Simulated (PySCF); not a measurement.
**B2H4Cl− (SMILES B[BH2-]Cl) at CAM-B3LYP/aug-cc-pVDZ (density fitting with cc-pvdz-jkfit)**

What is the vertical ionisation energy of B2H4Cl− at CAM-B3LYP/aug-cc-pVDZ (density fitting with cc-pvdz-jkfit)? The job is set up through a Python script.

The results are computed with PySCF 2.14.0.

2 further runs of the same task are left out: 2 set aside as unsound or not needed.

### 1 Starting point

The species is B2H4Cl− (7 atoms), meant as a singlet with charge -1. As SMILES, `B[BH2-]Cl`. The shape is that of a GFN2-xTB optimisation.

Bond lengths: B1–B2 1.668 Å, B2–Cl3 1.942 Å, B1–H4 1.187 Å, B1–H5 1.193 Å, B2–H6 1.214 Å, B2–H7 1.214 Å. Angles: B1–B2–Cl3 113.1°, B1–B2–H6 113.6°, B1–B2–H7 113.5°, Cl3–B2–H6 103.6°, Cl3–B2–H7 103.7°, B2–B1–H4 127.5°, B2–B1–H5 119.9°, H6–B2–H7 108.4°, H4–B1–H5 112.6°.

### 2 The energy at CAM-B3LYP/aug-cc-pVDZ (density fitting with cc-pvdz-jkfit)

run.py

```python
from pyscf import gto, dft

molecule = gto.M(
    atom='''
B     -1.573273    -0.194056    -1.086649
B      1.023362     0.397712     0.600517
Cl     2.147447    -2.482420     2.575942
H     -2.728179    -2.114755    -1.189261
H     -2.464184     1.421906    -2.380904
H      0.744288     2.052054     2.165683
H      2.850557     0.919560    -0.685347
''',
    charge=-1,
    unit='bohr',
    max_memory=1860,
    basis='aug-cc-pvdz',
    verbose=4,
)

calc0 = dft.RKS(molecule)
calc0.xc = 'cam-b3lyp'
calc0 = calc0.density_fit(auxbasis='cc-pvdz-jkfit')
calc0.conv_tol = 1e-10
calc0.grids.level = 4
calc0.kernel()
if not calc0.converged:
    calc0 = calc0.newton().run(calc0.mo_coeff, calc0.mo_occ)

e_tot = calc0.e_tot
print('Final energy', e_tot)
```

Started as:

```bash
$ OMP_NUM_THREADS=1 python run.py
```

The program printed:

```text
PySCF version 2.14.0

[INPUT] num. atoms = 7
[INPUT] num. electrons = 32
[INPUT] charge = -1
[INPUT] spin (= nelec alpha-beta = 2S) = 0
[INPUT] symmetry False subgroup None
[INPUT] Mole.unit = bohr
[INPUT] Symbol           X                Y                Z      unit          X                Y                Z       unit  Magmom
[INPUT]  1 B     -0.832540218156  -0.102690012842  -0.575029887069 AA   -1.573273000000  -0.194056000000  -1.086649000000 Bohr   0.0
[INPUT]  2 B      0.541539848922   0.210460126909   0.317779911170 AA    1.023362000000   0.397712000000   0.600517000000 Bohr   0.0
[INPUT]  3 Cl     1.136380014059  -1.313640091932   1.363129803052 AA    2.147447000000  -2.482420000000   2.575942000000 Bohr   0.0
[INPUT]  4 H     -1.443690154111  -1.119080152679  -0.629329819036 AA   -2.728179000000  -2.114755000000  -1.189261000000 Bohr   0.0
[INPUT]  5 H     -1.303990016314   0.752440251270  -1.259920138188 AA   -2.464184000000   1.421906000000  -2.380904000000 Bohr   0.0
[INPUT]  6 H      0.393860247961   1.085900212377   1.146030089677 AA    0.744288000000   2.052054000000   2.165683000000 Bohr   0.0
[INPUT]  7 H      1.508449802828   0.486610196074  -0.362670013972 AA    2.850557000000   0.919560000000  -0.685347000000 Bohr   0.0

nuclear repulsion = 72.3627483217864
number of shells = 44
number of NR pGTOs = 164
number of NR cGTOs = 109
basis = aug-cc-pvdz
ecp = {}

******** <class 'pyscf.df.df_jk.DFRKS'> ********
method = DFRKS
initial guess = minao
damping factor = 0
level_shift factor = 0
DIIS = <class 'pyscf.scf.diis.CDIIS'>
diis_start_cycle = 1
diis_space = 8
diis_damp = 0
SCF conv_tol = 1e-10
SCF conv_tol_grad = None
SCF max_cycles = 50
direct_scf = False
XC library pyscf.dft.libxc version 7.0.0
    S. Lehtola, C. Steigemann, M. J.T. Oliveira, and M. A.L. Marques.,  SoftwareX 7, 1–5 (2018)
XC functionals = cam-b3lyp
    T. Yanai, D. P. Tew, and N. C. Handy.,  Chem. Phys. Lett. 393, 51 (2004)
radial grids:
    Treutler-Ahlrichs [JCP 102, 346 (1995); DOI:10.1063/1.469408] (M4) radial grids

becke partition: Becke, JCP 88, 2547 (1988); DOI:10.1063/1.454033
pruning grids: <function nwchem_prune>
grids dens level: 4
symmetrized grids: False
atomic radii adjust function: <function treutler_atomic_radii_adjust>
small_rho_cutoff = 0
Set gradient conv threshold to 1e-05
Initial guess from minao.
tot grids = 147736
******** <class 'pyscf.df.df.DF'> ********
auxbasis = cc-pvdz-jkfit
Create RSH-DF object <pyscf.df.df.DF object> for omega=0.33
******** <class 'pyscf.df.df.DF'> ********
auxbasis = auxmol.basis = cc-pvdz-jkfit
init E= -512.192677669406
  HOMO = -0.3038386218907  LUMO = -0.0938026638965903  gap/eV = 5.71537
cycle= 1 E= -512.28676316905  delta_E= -0.0941  |g|= 0.318  |ddm|= 6.48
  HOMO = -0.0463564518551567  LUMO = 0.124571224584723  gap/eV = 4.65118
cycle= 2 E= -512.313369981504  delta_E= -0.0266  |g|= 0.237  |ddm|= 1.55
  HOMO = -0.112751383256236  LUMO = 0.124213484698995  gap/eV = 6.44814
cycle= 3 E= -512.330154671781  delta_E= -0.0168  |g|= 0.0202  |ddm|= 0.677
  HOMO = -0.117426808157339  LUMO = 0.124154229075069  gap/eV = 6.57375
cycle= 4 E= -512.330311733386  delta_E= -0.000157  |g|= 0.00712  |ddm|= 0.197
  HOMO = -0.117702180092333  LUMO = 0.124053057550306  gap/eV = 6.57850
cycle= 5 E= -512.330330116269  delta_E= -1.84e-05  |g|= 0.00133  |ddm|= 0.0266
  HOMO = -0.117639553369656  LUMO = 0.124031605107864  gap/eV = 6.57621
cycle= 6 E= -512.330330793649  delta_E= -6.77e-07  |g|= 0.000566  |ddm|= 0.00771
  HOMO = -0.117653604286086  LUMO = 0.124028487307965  gap/eV = 6.57650
cycle= 7 E= -512.330330910403  delta_E= -1.17e-07  |g|= 9.48e-05  |ddm|= 0.0021
  HOMO = -0.117643732674548  LUMO = 0.124028932580261  gap/eV = 6.57625
cycle= 8 E= -512.330330915573  delta_E= -5.17e-09  |g|= 2.6e-05  |ddm|= 0.000734
  HOMO = -0.117646638089386  LUMO = 0.124028463291426  gap/eV = 6.57631
cycle= 9 E= -512.330330915912  delta_E= -3.39e-10  |g|= 5.81e-06  |ddm|= 0.000174
  HOMO = -0.117646137959892  LUMO = 0.124028735667928  gap/eV = 6.57631
cycle= 10 E= -512.330330915931  delta_E= -1.85e-11  |g|= 1.37e-06  |ddm|= 4.84e-05
  HOMO = -0.117646356555308  LUMO = 0.124028760802235  gap/eV = 6.57631
Extra cycle  E= -512.330330915933  delta_E= -2.27e-12  |g|= 6.9e-07  |ddm|= 1.84e-05
converged SCF energy = -512.330330915933
Final energy -512.3303309159328
```

Wall time 6.6 s (1 thread of AMD EPYC 9R14 (Zen 4), shared host); peak memory 0.47 GiB.

### 3 Doublet neutral B2H4Cl

calc.py

```python
from pyscf import gto, dft

mol = gto.M(
    atom='''
B     -0.832540    -0.102690    -0.575030
B      0.541540     0.210460     0.317780
Cl     1.136380    -1.313640     1.363130
H     -1.443690    -1.119080    -0.629330
H     -1.303990     0.752440    -1.259920
H      0.393860     1.085900     1.146030
H      1.508450     0.486610    -0.362670
''',
    max_memory=1860,
    verbose=3,
    spin=1,
    basis='aug-cc-pvdz',
)

mf = dft.UKS(mol)
mf.xc = 'cam-b3lyp'
mf = mf.density_fit(auxbasis='cc-pvdz-jkfit')
mf.grids.level = 4
mf.conv_tol = 1e-10
mf.kernel()
if not mf.converged:
    mf = mf.newton().run(mf.mo_coeff, mf.mo_occ)

e_tot = mf.e_tot
print('E = %.10f Eh' % e_tot)
```

Started as:

```bash
$ OMP_NUM_THREADS=1 python calc.py
```

The program printed:

```text
WARN: HOMO -0.303838612554186 >= LUMO -0.303838612554185

converged SCF energy = -512.179745309469  <S^2> = 0.75490873  2S+1 = 2.0049027
E = -512.1797453095 Eh
```

Run time: 15 s. Hardware: 1 thread of AMD EPYC 9R14 (Zen 4), shared host; peak memory 0.46 GiB.

### 4 Results

Level: CAM-B3LYP/aug-cc-pVDZ (density fitting with cc-pvdz-jkfit).

| quantity | value |
| --- | --- |
| singlet B2H4Cl−: total energy | -512.33033 Eh |
| singlet B2H4Cl−: HOMO energy | -3.20 eV |
| singlet B2H4Cl−: LUMO energy | 3.37 eV |
| singlet B2H4Cl−: HOMO–LUMO gap (to an unbound level, set by the basis) | 6.58 eV |
| doublet neutral B2H4Cl: total energy | -512.17975 Eh |
| doublet neutral B2H4Cl: dipole moment | 1.27 D |
| doublet neutral B2H4Cl: HOMO energy (highest over α and β) | -9.87 eV |
| doublet neutral B2H4Cl: LUMO energy (lowest over α and β) | -5.04 eV |
| doublet neutral B2H4Cl: ⟨S²⟩ | 0.755 |
| vertical detachment energy (to the doublet neutral) | 4.098 eV |

What this shows: Removing an electron at fixed nuclei costs 4.10 eV (395 kJ/mol). −ε(HOMO) before ionisation, 3.20 eV, is 0.90 eV below this ionisation energy. Mulliken charges (doublet neutral B2H4Cl) run from -1.81 on B1 to +0.95 on H4; in a basis this large or diffuse they mean little.
